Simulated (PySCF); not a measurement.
# C₃H₄P−: electronic structure in real space, part 2 of 3

For C₃H₄P−, the scripts below compute its lowest excited states, localise its valence orbitals and analyse its density (charges, bond critical points, surface potential).

PySCF 2.14.0; Gaussian basis, gas phase. Earlier steps stand in the parts before.

### Step 4. Localised orbitals (PBE/def2-svp)

Input file input.py:

```python
import numpy as np
from pyscf import gto, scf, dft, lo
from pyscf.data.elements import chemcore

def solve(mol, dm0=None, hcore=None):
    mf = (dft.UKS if mol.spin else dft.RKS)(mol, xc='pbe')
    mf.grids.level = 3
    mf = mf.density_fit(auxbasis='def2-universal-jkfit')
    mf.conv_tol, mf.max_cycle = 1e-8, 80
    if hcore is not None:
        mf.get_hcore = lambda *args: hcore
    mf.kernel(dm0)
    if not mf.converged:
        mf = mf.newton().run(mf.mo_coeff, mf.mo_occ, max_cycle=30)
    assert mf.converged, 'SCF not converged'
    return mf

mol = gto.M(atom='''
C     -2.25841    -0.43607    -0.03428
C     -1.23150     0.18504    -0.00324
C      0.03040     0.86614     0.05636
P      1.50240    -0.31150    -0.08448
H     -3.14750    -0.99395    -0.07470
H      0.12567     1.56040    -0.78608
H      0.10769     1.43609     0.99128
H      1.13525    -1.02083     1.02357
''', basis='def2-svp', charge=-1, spin=0, verbose=4)
mf = solve(mol)
occ_all = mf.mo_coeff[:, mf.mo_occ > 0]
occ = occ_all[:, chemcore(mol):]
loc = lo.ibo.ibo(mol, occ, iaos=lo.iao.iao(mol, occ_all))
fock, s = mf.get_fock(), mf.get_ovlp()
ortho = lo.orth_ao(mol, 'meta_lowdin')
ortho = lo.vec_lowdin(lo.iao.iao(mol, occ_all), s)
labels = lo.iao.reference_mol(mol).ao_labels(fmt=None)
vir = lo.vvo.livvo(mol, occ_all, mf.mo_coeff[:, mf.mo_occ == 0])
both = np.hstack([loc, vir])
p = (ortho.T @ s @ both) ** 2
pop = np.array([p[[l[0] == a for l in labels]].sum(0) for a in range(mol.natm)])
spd = np.array([[p[[l[0] == a and l[2][-1] == k for l in labels]].sum(0) for k in 'spd'] for a in range(mol.natm)])
eps = np.einsum('pi,pq,qi->i', both, fock, both)
for i in np.argsort(eps):
    top = np.argsort(-pop[:, i])[:3]
    print('%3d %s %9.4f Eh ' % (i + 1, 'occ' if i < loc.shape[1] else 'vir', eps[i]), '  '.join('%s%d %.3f' % (mol.atom_symbol(a), a + 1, pop[a, i]) for a in top))
np.savez('result.npz', c=both, nocc=loc.shape[1], pop=pop, spd=spd, eps=eps, e=mf.e_tot)
```

Started as:

```
$ OMP_NUM_THREADS=1 python input.py
```

What it wrote:

```text
[ENV] PYSCF_TMPDIR <dir>
[ENV] PYSCF_MAX_MEMORY 1375
[INPUT] verbose = 4
[INPUT] num. atoms = 8
[INPUT] num. electrons = 38
[INPUT] charge = -1
[INPUT] spin (= nelec alpha-beta = 2S) = 0
[INPUT] symmetry False subgroup None
[INPUT] Mole.unit = angstrom
[INPUT] Symbol           X                Y                Z      unit          X                Y                Z       unit  Magmom
[INPUT]  1 C     -2.258410000000  -0.436070000000  -0.034280000000 AA   -4.267776376979  -0.824052871139  -0.064779811550 Bohr   0.0
[INPUT]  2 C     -1.231500000000   0.185040000000  -0.003240000000 AA   -2.327197722402   0.349674922090  -0.006122712644 Bohr   0.0
[INPUT]  3 C      0.030400000000   0.866140000000   0.056360000000 AA    0.057447674187   1.636767385531   0.106504964380 Bohr   0.0
[INPUT]  4 P      1.502400000000  -0.311500000000  -0.084480000000 AA    2.839124529547  -0.588649687802  -0.159644063003 Bohr   0.0
[INPUT]  5 H     -3.147500000000  -0.993950000000  -0.074700000000 AA   -5.947912977069  -1.878293281511  -0.141162541505 Bohr   0.0
[INPUT]  6 H      0.125670000000   1.560400000000  -0.786080000000 AA    0.237481882074   2.948728644771  -1.485475911998 Bohr   0.0
[INPUT]  7 H      0.107690000000   1.436090000000   0.991280000000 AA    0.203504606354   2.713816790227   1.873247712759 Bohr   0.0
[INPUT]  8 H      1.135250000000  -1.020830000000   1.023570000000 AA    2.145311582912  -1.929089119740   1.934266969321 Bohr   0.0

nuclear repulsion = 125.794541014902
number of shells = 38
number of NR pGTOs = 136
number of NR cGTOs = 80
basis = def2-svp
ecp = {}

******** <class 'pyscf.df.df_jk.DFRKS'> ********
method = DFRKS
initial guess = minao
damping factor = 0
level_shift factor = 0
DIIS = <class 'pyscf.scf.diis.CDIIS'>
diis_start_cycle = 1
diis_space = 8
diis_damp = 0
SCF conv_tol = 1e-08
SCF conv_tol_grad = None
SCF max_cycles = 80
direct_scf = False
XC library pyscf.dft.libxc version 7.0.0
    S. Lehtola, C. Steigemann, M. J.T. Oliveira, and M. A.L. Marques.,  SoftwareX 7, 1–5 (2018)
XC functionals = pbe
    J. P. Perdew, K. Burke, and M. Ernzerhof.,  Phys. Rev. Lett. 77, 3865 (1996)
    J. P. Perdew, K. Burke, and M. Ernzerhof.,  Phys. Rev. Lett. 78, 1396 (1997)
    J. P. Perdew, K. Burke, and M. Ernzerhof.,  Phys. Rev. Lett. 77, 3865 (1996)
    J. P. Perdew, K. Burke, and M. Ernzerhof.,  Phys. Rev. Lett. 78, 1396 (1997)
radial grids:
    Treutler-Ahlrichs [JCP 102, 346 (1995); DOI:10.1063/1.469408] (M4) radial grids

becke partition: Becke, JCP 88, 2547 (1988); DOI:10.1063/1.454033
pruning grids: <function nwchem_prune at 0x7306c3f8f600>
grids dens level: 3
symmetrized grids: False
atomic radii adjust function: <function treutler_atomic_radii_adjust at 0x7306c3f8fba0>
small_rho_cutoff = 0
Set gradient conv threshold to 0.0001
Initial guess from minao.
tot grids = 100768
init E= -457.685187940302
  HOMO = -0.204347725129848  LUMO = -0.0666164834078935  gap/eV = 3.74786
cycle= 1 E= -457.368143366028  delta_E= 0.317  |g|= 0.528  |ddm|= 3.28
  HOMO = 0.189989655435823  LUMO = 0.217560941312927  gap/eV = 0.75025
cycle= 2 E= -457.324882042962  delta_E= 0.0433  |g|= 0.664  |ddm|= 2.34
  HOMO = 0.102236048253691  LUMO = 0.189390335707074  gap/eV = 2.37159
cycle= 3 E= -457.444233820332  delta_E= -0.119  |g|= 0.289  |ddm|= 1.45
  HOMO = 0.102037082497838  LUMO = 0.187964259866388  gap/eV = 2.33820
cycle= 4 E= -457.46569069338  delta_E= -0.0215  |g|= 0.0561  |ddm|= 0.343
  HOMO = 0.100506835882789  LUMO = 0.18795249310094  gap/eV = 2.37952
cycle= 5 E= -457.466391178907  delta_E= -0.0007  |g|= 0.022  |ddm|= 0.0717
  HOMO = 0.101211637168475  LUMO = 0.187545509204473  gap/eV = 2.34926
cycle= 6 E= -457.466529840186  delta_E= -0.000139  |g|= 0.00412  |ddm|= 0.0422
  HOMO = 0.10087956671751  LUMO = 0.187591772360957  gap/eV = 2.35956
cycle= 7 E= -457.466534802766  delta_E= -4.96e-06  |g|= 0.000883  |ddm|= 0.0099
  HOMO = 0.100965676005144  LUMO = 0.187528831530038  gap/eV = 2.35550
cycle= 8 E= -457.466535050564  delta_E= -2.48e-07  |g|= 0.000272  |ddm|= 0.00254
  HOMO = 0.100934467654535  LUMO = 0.187561798546029  gap/eV = 2.35725
cycle= 9 E= -457.466535074543  delta_E= -2.4e-08  |g|= 9.08e-05  |ddm|= 0.000764
  HOMO = 0.10094282108144  LUMO = 0.187552336282829  gap/eV = 2.35676
cycle= 10 E= -457.466535077873  delta_E= -3.33e-09  |g|= 1.76e-05  |ddm|= 0.000305
  HOMO = 0.100941553466354  LUMO = 0.187554699360203  gap/eV = 2.35686
Extra cycle  E= -457.466535077681  delta_E= 1.93e-10  |g|= 3.16e-05  |ddm|= 9.63e-05
converged SCF energy = -457.466535077681
 Iterative localization: IB/P4/2x2, 9 iter; Final gradient 9.39e-09
 Iterative localization: IB/P4/2x2, 9 iter; Final gradient 1.66e-09
  2 occ   -0.4454 Eh  C2 0.503  C1 0.490  H5 0.005
  5 occ   -0.3548 Eh  C2 0.523  C3 0.474  H5 0.001
  3 occ   -0.3189 Eh  C1 0.581  H5 0.417  C2 0.001
  1 occ   -0.2541 Eh  C3 0.558  H6 0.422  C2 0.012
  6 occ   -0.2486 Eh  C3 0.557  H7 0.426  C2 0.012
  7 occ   -0.1774 Eh  C3 0.607  P4 0.355  C2 0.029
  4 occ   -0.1586 Eh  H8 0.536  P4 0.461  H6 0.002
  8 occ   -0.0753 Eh  C1 0.530  C2 0.462  H6 0.004
  9 occ   -0.0691 Eh  C1 0.557  C2 0.434  P4 0.007
 10 occ   -0.0661 Eh  P4 0.995  H7 0.003  C3 0.002
 11 occ    0.0777 Eh  P4 0.961  C2 0.017  C1 0.010
 20 vir    0.2579 Eh  C2 0.520  C1 0.455  C3 0.020
 12 vir    0.2713 Eh  C2 0.518  C1 0.413  C3 0.042
 16 vir    0.3342 Eh  P4 0.637  C3 0.352  C1 0.010
 19 vir    0.4115 Eh  P4 0.538  H8 0.457  C3 0.005
 14 vir    0.4641 Eh  H6 0.564  C3 0.426  C1 0.005
 17 vir    0.4688 Eh  H7 0.557  C3 0.426  P4 0.011
 13 vir    0.5156 Eh  H5 0.574  C1 0.421  C2 0.004
 18 vir    0.6016 Eh  C3 0.518  C2 0.471  P4 0.009
 15 vir    1.0743 Eh  C1 0.504  C2 0.492  C3 0.003
```

Wall time 5.2 s (1 thread of Intel Xeon 6975P-C (Granite Rapids), shared host); peak memory 0.34 GiB.

### Step 5. What the saved matrices give

Intrinsic bond orbitals (IBO), occupied:

- σ bond C2–C1 (C2 50 %, C1 49 %; −12.1 eV)
- σ bond C2–C3 (C2 52 %, C3 47 %; −9.7 eV)
- σ bond C1–H5 (C1 58 %, H5 42 %; −8.7 eV)
- σ bond C3–H6 (C3 56 %, H6 42 %; −6.9 eV)
- σ bond C3–H7 (C3 56 %, H7 43 %; −6.8 eV)
- σ bond C3–P4 (C3 61 %, P4 36 %; −4.8 eV)
- σ bond H8–P4 (H8 54 %, P4 46 %; −4.3 eV)
- π bond C1–C2 (C1 53 %, C2 46 %; −2.0 eV)
- π bond C1–C2 (C1 56 %, C2 43 %; −1.9 eV)
- lone pair on P4 (sp0.6-type) (P4 100 %; −1.8 eV)
- lone pair on P4 (sp13.3-type) (P4 96 %; 2.1 eV)

(Part 2 of 3 ends here.)
